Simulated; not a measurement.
# AlBH₂ (triplet): one geometry, many settings at scale of all distances = 2.025

What do other methods and options give for AlBH₂ (triplet) at this geometry, and how long do they take?

Method: the settings change from run to run; program: unnamed code, Gaussian basis.

14 further runs of the same task are left out: 13 that didn't finish, 1 set aside as unsound or not needed. Runs told in other sessions of the task aren't counted.

## Step 1: What is computed

The geometry derives from a PBE0/def2-TZVP stationary point (not a proven minimum). All distances are scaled together.

4 atoms, charge 0, spin multiplicity 3.

Atoms are counted from 1 here; the program's logs count them from 0.

No contacts short enough for the rule that draws bonds.

## Step 2: CCSD(T) on UHF/6-31G

Input file in.yaml:

```yaml
crystal:
  periodic: [false, false, false]
  atoms:
    - {symbol: B, position_ang: [0.000000, 0.000000, 2.771994]}
    - {symbol: Al, position_ang: [0.000000, 0.000000, -1.396016]}
    - {symbol: H, position_ang: [0.000000, 2.182164, 3.818996]}
    - {symbol: H, position_ang: [0.000000, -2.182164, 3.818996]}
basis:
  gaussian: {orbitals: 6-31G}
magnetization: {spin_polarized: true, initial_magnetization: 2}
correlation: {method: ccsd_t, electrons: all}
scf: {lower_state_search: off}
```

On the command line:

```console
$ dft run in.yaml --threads 1 --pin off --events-out ev --progress --plain --max-ram 2393MiB
```

The log of the run (excerpt; [...] marks lines left out):

```text
Functional definition: HF
  name "HF"
  cite "Fock, Z. Phys. 61, 126 (1930) doi:10.1007/BF01340294"
  parent pbe
[...]
328 factors; integrals over basis functions are off by at most 1.4e-4 eV
[...]
mean field -7275.82763230 eV, -267.3817337539 hartree, gradient 2.8e-6 eV, S^2 2.726167; 0 other end points of the search recorded, 0 dependent functions left out
reference -7275.82763230 eV, -267.3817337539 hartree; 11, 9 occupied and 15, 17 virtual orbitals, 328 factors
second order -1.35458622 eV of doubles, -0.00000000 eV of singles
cycle   1  -1.86066313 eV  change   -5.1e-1 eV  update   9.2e-2
[...]
cycle  23  -2.69645021 eV  change    1.2e-5 eV  update   4.0e-6
perturbative correction -0.06502597 eV, -0.0023896602 hartree
Total energy: -7278.58910848 eV, -267.4832161318 hartree
Checks for a lower state left out: stability, starts, cluster_reference, orbital_swaps, neighbouring_geometries, increment
```

Wall time 0.75 s (1 thread of Arm Neoverse V1, shared host).

From the report: ⟨S²⟩ of the determinant 2.726 (pure triplet: 2.00); correlation -2.7615 eV; T1 0.051; largest double amplitude 0.24. The determinant of CCSD(T) (⟨S²⟩ 2.73) is far from a pure spin state, so its energy mixes those of several spin states; high orders of coupled cluster remove much of that, low ones don't.

## Step 3: CISD/cc-pVDZ

Input file in.yaml:

```yaml
crystal:
  periodic: [false, false, false]
  atoms:
    - {symbol: B, position_ang: [0.000000, 0.000000, 2.771994]}
    - {symbol: Al, position_ang: [0.000000, 0.000000, -1.396016]}
    - {symbol: H, position_ang: [0.000000, 2.182164, 3.818996]}
    - {symbol: H, position_ang: [0.000000, -2.182164, 3.818996]}
basis:
  gaussian: {orbitals: cc-pVDZ, point_charges: [{charge: -0.50, position_ang: [2.899, 0.940, 0.966]}]}
magnetization: {spin_polarized: false, initial_magnetization: 2}
correlation: {active_space: {ras: {orbitals: [3, 2, 31], electrons: 8, max_holes: 2, max_particles: 2}, fixed_orbitals: true}}
output: {forces: true}
```

Same command.

The log of the run (excerpt; [...] marks lines left out):

```text
Functional definition: HF
  name "HF"
  cite "Fock, Z. Phys. 61, 126 (1930) doi:10.1007/BF01340294"
  parent pbe
[...]
399 factors; integrals over basis functions are off by at most 1.3e-3 eV
[...]
mean field -7275.70654894 eV, -267.3772840224 hartree, gradient 3.0e-6 eV, S^2 2.000000; 13 other end points of the search recorded, 0 dependent functions left out
reference -7275.70654894 eV, -267.3772840224 hartree; 11, 9 occupied and 31, 33 virtual orbitals, 399 factors
state -7279.76679315 eV, -267.5264952451 hartree
[...]
Total energy: -7279.76679315 eV, -267.5264952451 hartree
Atom 0 at     0.000000     0.000000     2.771994 Å, force     0.056781    -1.609202     0.851530 eV/Å
Atom 1 at     0.000000     0.000000    -1.396016 Å, force     0.093347     0.023389     0.150937 eV/Å
Atom 2 at     0.000000     2.182164     3.818996 Å, force    -0.005328    -0.143379    -0.076964 eV/Å
Atom 3 at     0.000000    -2.182164     3.818996 Å, force     0.004393     1.784886    -0.883900 eV/Å
Dipole moment:     0.171450     0.406436    -0.287072 e Å
```

Run time: 3.2 s. Hardware: 1 thread of Arm Neoverse V1, shared host.

From the report: 80,532 determinants.

## Step 4: BCCD on ROHF/6-31G

Input file in.yaml:

```yaml
crystal:
  periodic: [false, false, false]
  atoms:
    - {symbol: B, position_ang: [0.000000, 0.000000, 2.771994]}
    - {symbol: Al, position_ang: [0.000000, 0.000000, -1.396016]}
    - {symbol: H, position_ang: [0.000000, 2.182164, 3.818996]}
    - {symbol: H, position_ang: [0.000000, -2.182164, 3.818996]}
basis:
  gaussian: {orbitals: 6-31G}
magnetization: {spin_polarized: false, initial_magnetization: 2}
correlation: {method: bccd, electrons: outside_noble_gas}
accuracy: high
scf: {omitted_lower_state_checks: [cluster_reference]}
```

Same command.

The log of the run (excerpt; [...] marks lines left out):

```text
Functional definition: HF
  name "HF"
  cite "Fock, Z. Phys. 61, 126 (1930) doi:10.1007/BF01340294"
  parent pbe
[...]
564 factors; integrals over basis functions are off by at most 3.3e-9 eV
[...]
mean field -7274.63390790 eV, -267.3378651913 hartree, gradient 6.0e-8 eV, S^2 2.000000; 24 other end points of the search recorded, 0 dependent functions left out
6 core orbitals not correlated: weight in the atoms' cores, before any rotation towards them, 1.000 or more for the frozen orbitals, at most 0.000 for the correlated occupied ones
reference -7274.63390790 eV, -267.3378651913 hartree; 5, 3 occupied and 15, 17 virtual orbitals, 564 factors
second order -2.04003511 eV of doubles, -0.01293211 eV of singles
cycle   1  -2.85644569 eV  change   -8.0e-1 eV  update   1.3e-1
[...]
cycle 127  -3.72355126 eV  change  -1.5e-10 eV  update  3.7e-10
WARN: the results are in doubt because among natural orbitals full CI differs from the method by -0.089 eV
Total energy: -7278.35745916 eV, -267.4747031763 hartree
In doubt: among natural orbitals full CI differs from the method by -0.089 eV
Checks for a lower state left out: cluster_reference
```

Run time: 2.6 s. Hardware: 1 thread of Arm Neoverse V1, shared host.

From the report: correlation -3.7236 eV; largest double amplitude 0.20. The program marks this result as in doubt; its last lines say why.

## Step 5: MRCISD+Q(relaxed)(4,8)/6-31G

Edit in.yaml of step 4 so:

```diff
@@ -10,4 +10,2 @@
 magnetization: {spin_polarized: false, initial_magnetization: 2}
-correlation: {method: bccd, electrons: outside_noble_gas}
-accuracy: high
-scf: {omitted_lower_state_checks: [cluster_reference]}
+correlation: {method: fic_mrcisd_q_relaxed, electrons: outside_noble_gas, active_space: {window: {electrons: 4, orbitals: 8}}}
```

Launched as before.

The log of the run (excerpt; [...] marks lines left out):

```text
Functional definition: HF
  name "HF"
  cite "Fock, Z. Phys. 61, 126 (1930) doi:10.1007/BF01340294"
  parent pbe
[...]
328 factors; integrals over basis functions are off by at most 1.4e-4 eV
[...]
mean field -7274.63387713 eV, -267.3378640606 hartree, gradient 2.5e-6 eV, S^2 2.000000; 23 other end points of the search recorded, 0 dependent functions left out
reference -7273.82614036 eV, -267.3081802819 hartree; 11, 9 occupied and 15, 17 virtual orbitals, 328 factors
state -7276.40894515 eV, -267.4030966070 hartree
contracted CI cycle   1: correlation 0.00000000 eV, 0.0000000000 hartree, residual 6.60e0 eV
contracted CI cycle   2: correlation -1.80410738 eV, -0.0662997233 hartree, residual 2.17e0 eV
contracted CI cycle   3: correlation -1.95446015 eV, -0.0718250856 hartree, residual 8.21e-1 eV
[...]
contracted CI cycle   9: correlation -1.97365484 eV, -0.0725304778 hartree, residual 2.33e-2 eV
contracted CI cycle  10: correlation -1.97367498 eV, -0.0725312177 hartree, residual 1.56e-2 eV
contracted CI cycle  11: correlation -1.97368343 eV, -0.0725315281 hartree, residual 8.88e-3 eV
contracted CI cycle  12: correlation -1.97368649 eV, -0.0725316407 hartree, residual 5.96e-3 eV
contracted CI cycle  13: correlation -1.97368821 eV, -0.0725317037 hartree, residual 4.64e-3 eV
contracted CI cycle  14: correlation -1.97368903 eV, -0.0725317339 hartree, residual 2.86e-3 eV
contracted CI cycle  15: correlation -1.97368930 eV, -0.0725317438 hartree, residual 1.74e-3 eV
contracted CI cycle  16: correlation -1.97368939 eV, -0.0725317471 hartree, residual 8.51e-4 eV
state -7276.40266762 eV, -267.4028659120 hartree; corrected -7278.59578770 eV, -267.4834615887 hartree
state -7276.40894515 eV, -267.4030966070 hartree; corrected -7278.60420490 eV, -267.4837709150 hartree
Total energy: -7278.60420490 eV, -267.4837709150 hartree
```

It took 18 s on 1 thread of Arm Neoverse V1, shared host; peak memory 0.28 GiB.

From the report: 784 determinants; active occupations 1.65, 1.00, 1.00, 0.28, 0.07, 0.00, 0.00, 0.00.

## Step 6: NEVPT2(4,9)/6-31G

Edit in.yaml of step 5 so:

```diff
@@ -10,2 +10,5 @@
 magnetization: {spin_polarized: false, initial_magnetization: 2}
-correlation: {method: fic_mrcisd_q_relaxed, electrons: outside_noble_gas, active_space: {window: {electrons: 4, orbitals: 8}}}
+correlation: {method: sc_nevpt2, electrons: outside_noble_gas, active_space: {window: {electrons: 4, orbitals: 9}, states: [{multiplicity: 3, weights: [1, 1, 1]}]}}
+accuracy: high
+scf: {lower_state_search: full}
+output: {forces: true}
```

The command is unchanged.

The log of the run (excerpt; [...] marks lines left out):

```text
Functional definition: HF
  name "HF"
  cite "Fock, Z. Phys. 61, 126 (1930) doi:10.1007/BF01340294"
  parent pbe
[...]
564 factors; integrals over basis functions are off by at most 3.3e-9 eV
[...]
mean field -7274.63390790 eV, -267.3378651913 hartree, gradient 6.0e-8 eV, S^2 2.000000; 29 other end points of the search recorded, 0 dependent functions left out
reference -7273.82616347 eV, -267.3081811311 hartree; 11, 9 occupied and 15, 17 virtual orbitals, 564 factors
state -7276.40114241 eV, -267.4028098617 hartree
state -7276.39841418 eV, -267.4027096011 hartree
state -7276.38132084 eV, -267.4020814323 hartree
state -7276.40114241 eV, -267.4028098617 hartree; corrected -7277.48322335 eV, -267.4425756027 hartree
state -7276.39841418 eV, -267.4027096011 hartree; corrected -7277.46760298 eV, -267.4420015649 hartree
state -7276.38132084 eV, -267.4020814323 hartree; corrected -7277.44948690 eV, -267.4413358113 hartree
[...]
Total energy: -7277.46677108 eV, -267.4419709930 hartree
Atom 0 at     0.000000     0.000000     2.771994 Å, force     0.000000     0.000000     0.787216 eV/Å
Atom 1 at     0.000000     0.000000    -1.396016 Å, force    -0.000000    -0.000000     0.029431 eV/Å
Atom 2 at     0.000000     2.182164     3.818996 Å, force    -0.000000    -0.778375    -0.408324 eV/Å
Atom 3 at     0.000000    -2.182164     3.818996 Å, force     0.000000     0.778375    -0.408324 eV/Å
Dipole moment:    -0.000000     0.000000    -0.164445 e Å
```

It took 29 s on 1 thread of Arm Neoverse V1, shared host.

From the report: 432 determinants; active occupations (of the averaged states) 1.62, 1.00, 0.34, 0.34, 0.33, 0.27, 0.09, 0.00, 0.00.

## Step 7: All runs side by side

Where basis and cores are those of an earlier FCI/6-31G run (-7278.5233 eV), and the records show the same count of frozen orbitals and kind of state, the miss against it is given; a blank cell means that this couldn't be shown. † marks a result that the program doubts.

| level | correlated | functions | energy (eV) | from FCI (meV) | time |
| --- | --- | --- | --- | --- | --- |
| CCSD(T) on UHF/6-31G | all | 26 | -7278.5891 |  | 0.75 s |
| CISD/cc-pVDZ (beside a point charge) | outside noble gas | 42 | -7279.7668 |  | 3.2 s |
| BCCD on ROHF/6-31G † | outside noble gas | 26 | -7278.3575 | 165.8 | 2.6 s |
| MRCISD+Q(relaxed)(4,8)/6-31G | outside noble gas | 26 | -7278.6042 | -80.9 | 18 s |
| NEVPT2(4,9)/6-31G (mean of several states) | outside noble gas | 26 | -7277.4668 |  | 29 s |

## Step 8: Summary of results

| quantity | value |
| --- | --- |
| runs | 5 |
| quickest | CCSD(T) on UHF/6-31G, 0.75 s |
| slowest | NEVPT2(4,9)/6-31G (mean of several states), 29 s |

Total energies in different bases, with other cores or another treatment of relativity can't be set against each other. NEVPT2(4,9)/6-31G (mean of several states) took 39 times as long as CCSD(T) on UHF/6-31G; the jobs differ in more than the method. Among the correlated runs with a miss given, it spans -81 to +166 meV.
